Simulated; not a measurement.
# CCl4 (SMILES ClC(Cl)(Cl)Cl): r2SCAN0/def2-SVP

Aim: the energy change on altering one bond length of CCl4 at r2SCAN0/def2-SVP, from 2 runs. 

Program for the calculation: unnamed code.

29 further runs of the same task are left out: 4 that didn't finish, 25 set aside as unsound or not needed. Runs told in other sessions of the task aren't counted.

**What is known from experiment.**

Q: Where does the vapour absorb in the ultraviolet?

A: Synchrotron photoabsorption at room temperature, with a resolution of a few meV, finds a weak lowest band at 6.156 eV, which the source links to Jahn–Teller distortion of the first excited state [1]. Stronger maxima follow at 7.06 and 8.93 eV, both assigned to valence transitions, although the second may also contain a 4s Rydberg contribution [1]. Earlier absorption spectra quoted there place the 7.06 eV maximum about 0.02 eV lower or higher [1]. The bands at 9.343 and 9.652 eV are of mixed valence and Rydberg character, the latter being the strongest, and a Rydberg band lies at 10.26 eV [1].

Q: What do the core-level spectra show?

A: Soft X-ray absorption of the gas gives chlorine L₃ peaks at 200.35 eV (2p₃/₂ → 7a₁*), 203.15 eV (2p₃/₂ → 8t₂*) and 203.98 eV (Rydberg), and a carbon K-edge peak at 290.91 eV (1s → 8t₂*) [3]. These are fitted components, assigned with the help of earlier literature [3]. The L₂ partners lie 1.6 eV higher [3], so a calculation without spin–orbit coupling should fall roughly 0.5 eV above the L₃ positions.

Q: What are the vibrational frequencies and the rotational constant?

A: Values quoted from earlier experiments are 218.0 cm⁻¹ for the e bend (ν₂), 309.7 cm⁻¹ for the t₂ bend (ν₄), 456.6 cm⁻¹ for the symmetric stretch (ν₁) and 790.6 cm⁻¹ for the asymmetric stretch (ν₃) [3]. Anharmonicity lowers such fundamentals below the harmonic frequencies, but ν₃ is also pushed upwards by Fermi resonance with ν₁ + ν₄, so it is a poor test of a harmonic calculation. The rotational constant, also quoted, is 0.057 cm⁻¹ [3].

Q: What is known of ionisation and positron binding?

A: The second ionisation energy, for removal of a 7t₂ electron, is 12.27 eV; this is an adiabatic value quoted from earlier photoelectron data [1]. Resonant annihilation in the gas gives a positron binding energy of 55 ± 10 meV, the wide error bar reflecting additional uncertainties in the measurement [2].

Sources

[1] "Symmetry Breaking in the Lowest-Lying Excited-State of CCl4: Valence Shell Spectroscopy in the 5.0–10.8 eV Photon Energy Range" (2024, doi:10.3390/molecules29235619)
[2] "Effect of chlorination on positron binding to hydrocarbons: experiment and theory" (2021, arXiv:2104.05338)
[3] "Measurement of Coherent Vibrational Dynamics with X-ray Transient Absorption Spectroscopy Simultaneously at the Carbon K- and Chlorine L$_{2,3}$- Edges" (2024, arXiv:2405.05437)

The runs below aren't set against these values.

## (1) The system as given

The species is CCl4 (5 atoms), meant as a singlet with charge 0. As SMILES, `ClC(Cl)(Cl)Cl`. The shape is that of a PBE0-D4/def2-TZVP optimisation.

Bond lengths: Cl1–C2 1.763 Å, C2–Cl3 1.763 Å, C2–Cl4 1.763 Å, C2–Cl5 1.763 Å. Angles: Cl1–C2–Cl3 109.5°, Cl1–C2–Cl4 109.5°, Cl1–C2–Cl5 109.5°, Cl3–C2–Cl4 109.5°, Cl3–C2–Cl5 109.5°, Cl4–C2–Cl5 109.5°.

## (2) The energy at r2SCAN0/def2-SVP

molecule.yaml

```yaml
basis:
  gaussian:
    orbitals: def2-SVP
crystal:
  periodic: [false, false, false]
  atoms:
    - {symbol: Cl, position_ang: [-0.668000, 0.146960, 1.624600]}
    - {symbol: C, position_ang: [-0.000030, 0.000120, -0.000100]}
    - {symbol: Cl, position_ang: [1.442040, -1.012680, 0.047270]}
    - {symbol: Cl, position_ang: [-1.198720, -0.733970, -1.063930]}
    - {symbol: Cl, position_ang: [0.424690, 1.599560, -0.607850]}
hamiltonian:
  xc: {name: r2SCAN0}
accuracy: high
output: {orbitals: {seedname: orbitals}}
```

Started as:

```
dft run molecule.yaml --threads 1 --pin off --max-ram 3480MiB --events-out events.jsonl --progress --plain --runs-dir runs
```

Standard output:

```text
Warning: RAYON_NUM_THREADS=1 ignored (pool sized by the plan → 1); use --threads N
Functional definition: r2SCAN0
  name "r2SCAN0"
  parameter a = 0.25
  parameter k0 = 0.174
  parameter k1 = 0.065
  parameter a1 = 4.9479
  exchange = (1 - a)*r2scan_x(k0 = k0, k1 = k1, a1 = a1) + a*exact_x
  correlation = r2scan_c
1757 factors; integrals over basis functions are off by at most 3.9e-9 eV
mean field evaluation 1: about -51105.1585 eV, gradient 1.7e1 eV
mean field evaluation 2: about -51103.8627 eV, gradient 3.0e1 eV
mean field evaluation 4: about -51105.8031 eV, gradient 3.4e-1 eV
mean field evaluation 8: about -51106.0031 eV, gradient 8.7e-4 eV
mean field evaluation 16: about -51106.0031 eV, gradient 8.0e-7 eV
mean field -51106.00307035 eV, -1878.1109719424 hartree, gradient 3.8e-8 eV, S^2 0.000000; 0 other end points of the search recorded, 0 dependent functions left out
reference -51106.00307063 eV, -1878.1109719526 hartree; 37, 37 occupied and 49, 49 virtual orbitals, 1757 factors
Total energy: -51106.00307063 eV, -1878.1109719526 hartree
```

Wall time 9.6 s (1 thread of Intel Xeon 6975P-C (Granite Rapids), shared host); peak memory 0.38 GiB.

## (3) The distorted shape, same level

run.yaml

```yaml
basis:
  gaussian:
    orbitals: def2-SVP
crystal:
  periodic: [false, false, false]
  atoms:
    - symbol: Cl
      position_ang: [-1.001996, 0.220382, 2.436977]
    - symbol: C
      position_ang: [-0.000030, 0.000120, -0.000100]
    - symbol: Cl
      position_ang: [1.442040, -1.012680, 0.047270]
    - symbol: Cl
      position_ang: [-1.198720, -0.733970, -1.063930]
    - symbol: Cl
      position_ang: [0.424690, 1.599560, -0.607850]
magnetization:
  spin_polarized: false
hamiltonian:
  xc: {name: r2SCAN0}
accuracy: high
output: {orbitals: {seedname: orbitals}}
```

Started as:

```
dft run run.yaml --threads 1 --pin off --max-ram 3480MiB --events-out events.jsonl --progress --plain --runs-dir runs
```

Standard output, shortened:

```text
Warning: RAYON_NUM_THREADS=1 ignored (pool sized by the plan → 1); use --threads N
[... 8 set-up lines as earlier in the session ...]
1707 factors; integrals over basis functions are off by at most 3.3e-9 eV
mean field evaluation 1: about -51100.6422 eV, gradient 2.7e1 eV
mean field evaluation 2: about -51081.9344 eV, gradient 8.2e1 eV
mean field evaluation 4: about -51103.5030 eV, gradient 3.3e0 eV
mean field evaluation 8: about -51103.6874 eV, gradient 6.8e-1 eV
mean field evaluation 16: about -51103.6889 eV, gradient 1.8e-4 eV
mean field -51103.68886686 eV, -1878.0259265327 hartree, gradient 9.0e-8 eV, S^2 0.000000; 0 other end points of the search recorded, 0 dependent functions left out
reference -51103.68886716 eV, -1878.0259265439 hartree; 37, 37 occupied and 49, 49 virtual orbitals, 1707 factors
Total energy: -51103.68886716 eV, -1878.0259265439 hartree
```

Run time: 9 s. Hardware: 1 thread of Intel Xeon 6975P-C (Granite Rapids), shared host; peak memory 0.37 GiB.

## (4) Outcome

At r2SCAN0/def2-SVP:

```
                                                          quantity           value
                                         first shape: total energy  -1878.11097 Eh
                                          first shape: HOMO energy        -9.23 eV
                                          first shape: LUMO energy        -0.77 eV
                                        first shape: HOMO–LUMO gap         8.46 eV
                                     distorted shape: total energy  -1878.02593 Eh
                                      distorted shape: HOMO energy        -8.30 eV
                                      distorted shape: LUMO energy        -4.89 eV
                                    distorted shape: HOMO–LUMO gap         3.41 eV
energy change with the Cl1–C2 bond stretched from 1.763 to 2.644 Å        2.314 eV
```

One bond (distorted shape) is far stretched, which a spin-restricted single reference describes badly; a broken-symmetry solution may lie lower. With the Cl1–C2 bond stretched from 1.763 to 2.644 Å the energy rises by 2.31 eV (223 kJ/mol). The first shape isn't relaxed at this level, so the change isn't measured from a minimum. A restricted reference can't describe the breaking bond well at this length.
